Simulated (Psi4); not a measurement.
**H2CO (formaldehyde) at B2PLYP/def2-TZVPP (density fitting for correlation)**

Aim: the energy change on altering one bond length of H2CO (formaldehyde) at B2PLYP/def2-TZVPP (density fitting for correlation), from 2 runs. 

The calculation is run with Psi4 1.11.

2 further runs of the same task are left out: 2 set aside as unsound or not needed.

**What is known from experiment.**

Formaldehyde is a planar molecule in its electronic ground state, X̃ ¹A₁. The ground-state rotational constants from earlier work, based on microwave frequencies and combination differences, are A″ = 281970.572 ± 0.024 MHz, B″ = 38836.0455 ± 0.0013 MHz and C″ = 34002.2034 ± 0.0012 MHz, as quoted in [1]. A fit to the Doppler-limited ultraviolet 2₀¹4₀³ band of the vapour at 293 K and 50 Pa gives 281970.85 ± 0.27, 38836.53 ± 0.27 and 34002.67 ± 0.16 MHz [1]. The two sets differ by less than 0.5 MHz, though for C″ this is about three times the fit uncertainty; the earlier set is the more precise. All these constants include zero-point motion. Those of the equilibrium structure are higher, by roughly 1 % for A and less for B and C.

The near-ultraviolet absorption leads to the Ã ¹A₂ state, which is pyramidal at equilibrium. Laser absorption at 293 K places the origin of the 2₀¹4₀³ band at 30340.08 cm⁻¹ and that of the 2₀²4₀¹ band at 919120592 ± 48 MHz, where the uncertainty is that of the fit only and the absolute accuracy is about 600 MHz [1]. Both upper levels carry quanta of C=O stretching and out-of-plane bending, so neither origin is a vertical or a 0–0 excitation energy. The upper-state constants A′, B′ and C′ are 246402.8 ± 4.0, 33158.0 ± 1.9 and 30268.8 ± 2.3 MHz for the level 2¹4³, and 259111.6 ± 4.3, 32952.3 ± 3.3 and 29764.4 ± 3.9 MHz for 2²4¹ [1]. Data at the high-wavenumber end were excluded from the 2₀¹4₀³ fit because line positions there were strongly perturbed [1].

Dual-comb spectroscopy of the vapour, at a resolution of 50 GHz, identified individual rovibronic transitions at 873.8, 874.6 and 875.4 THz (each ± 0.1 THz) in the 4₀³ band, and at 884.5 ± 0.2, 885.3 ± 0.2 and 886.2 ± 0.1 THz in the 2₀¹4₀¹ band [2]. These are not band maxima.

Photoionization of the gas, made by pyrolysis of paraformaldehyde, gives an appearance energy of 10.88 ± 0.04 eV for H₂CO⁺, from a linear extrapolation at threshold [3]. The source finds it in excellent agreement with the literature ionization energy [3].

The vibrational frequencies come from molecules in cold solids. In an argon matrix at 11 K, formaldehyde from irradiated methanol ice has its C=O stretch at 1742.1 cm⁻¹ and its CH₂ scissoring mode at 1499.1 cm⁻¹ [5]. Formaldehyde ice at 15 K absorbs near 1727 cm⁻¹ and at 1499 and 1253 cm⁻¹ [4]; the last band is probably the CH₂ rock. Formaldehyde formed from OCS and hydrogen atoms on amorphous water ice at 10 K has bands at 1720 and 1500 cm⁻¹ [6]. The C=O stretch is thus 15 to 22 cm⁻¹ lower in the ices than in argon, presumably through stronger intermolecular interactions, while the scissoring mode hardly moves. For the C=O stretch, the argon value is the closest of these to the free molecule. Harmonic frequencies for both modes lie higher than the observed fundamentals, by roughly 30 cm⁻¹, because of anharmonicity.

Sources

[1] "Spectroscopy of formaldehyde in the 30140-30790cm^-1 range" (2008, arXiv:0804.0207)
[2] "Broadband near-ultraviolet dual comb spectroscopy" (2023, arXiv:2312.07038)
[3] "Experimental Characterization of the Isomer-Selective Generation of the Astrochemically Relevant Hydroxymethylene Radical Cation (HCOH•+/DCOH•+)" (2024, doi:10.1021/acs.jpclett.4c02374)
[4] "H-atom addition and abstraction reactions in mixed CO, H2CO and CH3OH ices: an extended view on complex organic molecule formation" (2016, arXiv:1606.01049)
[5] "VIZSLA -- Versatile Ice Zigzag Sublimation Setup for Laboratory Astrochemistry" (2021, arXiv:2107.00445)
[6] "Successive H-atom addition to solid OCS on compact amorphous solid water" (2021, arXiv:2109.02296)

The runs below aren't set against these values.

## 1. Starting point

H2CO has 4 atoms, charge 0, and is taken as a singlet. SMILES: `C=O`. The coordinates come from a PBE0-D4/def2-TZVP relaxation.

Bond lengths: C1–O2 1.195 Å, C1–H3 1.109 Å, C1–H4 1.109 Å. Angles: O2–C1–H3 122.0°, O2–C1–H4 122.0°, H3–C1–H4 116.0°.

## 2. A single-point energy at B2PLYP/def2-TZVPP (density fitting for correlation)

The input, ch2o.xyz:

```xyz
4
CH2O
C     -0.002800    -0.002200    -0.003300
O      0.692000     0.544400     0.801300
H     -0.544800     0.559700    -0.790500
H     -0.144300    -1.101900    -0.007500
```

The input, job.py:

```python
import psi4

psi4.set_memory('1600 MB')
psi4.set_num_threads(1)
psi4.core.set_output_file('output.dat', False)

with open('ch2o.xyz') as f:
    atoms = ''.join(f.readlines()[2:])
m = psi4.geometry('0 1\n' + atoms + 'symmetry c1\nno_reorient\nno_com')

psi4.set_options({
    'basis': 'def2-TZVPP',
    'reference': 'rks',
    'puream': True,
    'e_convergence': 1e-09,
    'd_convergence': 1e-08,
    'scf_type': 'pk',
    'dft_radial_points': 99,
    'dft_spherical_points': 590,
    'num_frozen_docc': 2,
})

e_tot, wfn = psi4.energy("B2PLYP", molecule=m, return_wfn=True)
print(f'B2PLYP energy: {e_tot:.10f} Eh')
```

Launch:

```sh
$ python job.py
```

output.dat:

```text
[...]
  Running in c1 symmetry.
[...]
  Nuclear repulsion =   31.458073186441517
[...]
  Multiplicity = 1
[...]
  Nalpha       = 8
  Nbeta        = 8
[...]
    Number of basis functions: 90
[...]
   @RKS iter   1:  -114.25635994390180   -5.09553e-01   5.14255e-03 DIIS/ADIIS
[...]
   @RKS iter  10:  -114.33920370310214   -8.38440e-13   1.08967e-09 DIIS
[...]
    Orbital Energies [Eh]
    ---------------------
    Doubly Occupied:
       1A    -19.745985     2A    -10.720995     3A     -1.214452
       4A     -0.734968     5A     -0.583989     6A     -0.542840
       7A     -0.466672     8A     -0.346101
[...]
  @RKS Final Energy:  -114.33920370310214
   => Energetics <=
    Nuclear Repulsion Energy =             31.4580731864415171
    One-Electron Energy =                -217.8116767590154552
    Two-Electron Energy =                  79.0604316324358791
    DFT Exchange-Correlation Energy =      -7.0460317629640805
    Empirical Dispersion Energy =           0.0000000000000000
    VV10 Nonlocal Energy =                  0.0000000000000000
    Total Energy =                       -114.3392037031021431
[...]
 Multipole Moments:
 ------------------------------------------------------------------------------------
     Multipole            Electronic (a.u.)      Nuclear  (a.u.)        Total (a.u.)
 ------------------------------------------------------------------------------------
 L = 1.  Multiply by 2.5417464519 to convert [e a0] to [Debye]
 Dipole X            :         -9.7018077            9.1275662           -0.5742415
 Dipole Y            :         -7.6322907            7.1805813           -0.4517094
 Dipole Z            :        -11.2334636           10.5684823           -0.6649813
 Magnitude           :                                                    0.9879245
[...]
```

The script printed:

```text
B2PLYP energy: -114.4683982563 Eh
```

It took 11 s on 1 thread of Intel Xeon Platinum 8375C at 2.90GHz (Ice Lake), shared host; peak memory 0.88 GiB.

## 3. The distorted shape, same level

The input, job.in:

```
memory 1600 mb

molecule geom {
  0 1
  C      0.30198768    -0.32271987     0.44005674
  O      1.61496939     0.71020443     1.96053038
  H     -1.02952279     1.05767971    -1.49382850
  H      0.03459144    -2.40085169     0.43211989
  units au
  symmetry c1
  no_reorient
  no_com
}

set puream true
set e_convergence 1e-09
set d_convergence 1e-08
set scf_type pk
set dft_radial_points 99
set dft_spherical_points 590
set num_frozen_docc 2

e_tot, wfn = energy("b2plyp/def2-TZVPP", return_wfn=True)
print_variables()
```

Launch:

```sh
$ psi4 -n 1 job.in job.out
```

job.out:

```text
[...]
  Running in c1 symmetry.
[...]
  Nuclear repulsion =   30.492683606738275
[...]
  Multiplicity = 1
[...]
  Nalpha       = 8
  Nbeta        = 8
[...]
    Number of basis functions: 90
[...]
   @RKS iter   1:  -114.20921700882928   -5.66329e-01   5.36785e-03 ADIIS/DIIS
[...]
   @RKS iter  10:  -114.30149707804713   -9.49285e-12   6.53070e-09 DIIS
[...]
    Orbital Energies [Eh]
    ---------------------
    Doubly Occupied:
       1A    -19.761486     2A    -10.752313     3A     -1.225677
       4A     -0.713883     5A     -0.567118     6A     -0.531877
       7A     -0.477066     8A     -0.338939
[...]
  @RKS Final Energy:  -114.30149707804713
   => Energetics <=
    Nuclear Repulsion Energy =             30.4926836067382752
    One-Electron Energy =                -215.8145641599874125
    Two-Electron Energy =                  78.0181679076310246
    DFT Exchange-Correlation Energy =      -6.9977844324290208
    Empirical Dispersion Energy =           0.0000000000000000
    VV10 Nonlocal Energy =                  0.0000000000000000
    Total Energy =                       -114.3014970780471344
[...]
 Multipole Moments:
 ------------------------------------------------------------------------------------
     Multipole            Electronic (a.u.)      Nuclear  (a.u.)        Total (a.u.)
 ------------------------------------------------------------------------------------
 L = 1.  Multiply by 2.5417464519 to convert [e a0] to [Debye]
 Dipole X            :        -14.1981719           13.7367498           -0.4614220
 Dipole Y            :         -2.9528731            2.4021442           -0.5507288
 Dipole Z            :        -17.7668864           17.2628749           -0.5040115
 Magnitude           :                                                    0.8776333
[...]
```

Run time: 9.9 s. Hardware: 1 thread of Intel Xeon Platinum 8375C at 2.90GHz (Ice Lake), shared host; peak memory 0.88 GiB.

## 4. Summary of results

Level: B2PLYP/def2-TZVPP (density fitting for correlation), 2 core orbitals frozen.

| quantity | value |
| --- | --- |
| first shape: total energy | -114.46840 Eh |
| first shape: HOMO energy (SCF part's orbitals) | -9.42 eV |
| first shape: LUMO energy (SCF part's orbitals) | 0.39 eV |
| first shape: HOMO–LUMO gap (SCF part's orbitals) | 9.80 eV |
| distorted shape: total energy | -114.43418 Eh |
| distorted shape: HOMO energy (SCF part's orbitals) | -9.22 eV |
| distorted shape: LUMO energy (SCF part's orbitals) | 0.29 eV |
| distorted shape: HOMO–LUMO gap (SCF part's orbitals) | 9.51 eV |
| energy change with the C1–H3 bond stretched from 1.109 to 1.441 Å | 0.931 eV |

In words: With the C1–H3 bond stretched from 1.109 to 1.441 Å the energy rises by 0.93 eV (21.5 kcal/mol). The first shape isn't relaxed at this level, so the change isn't measured from a minimum.
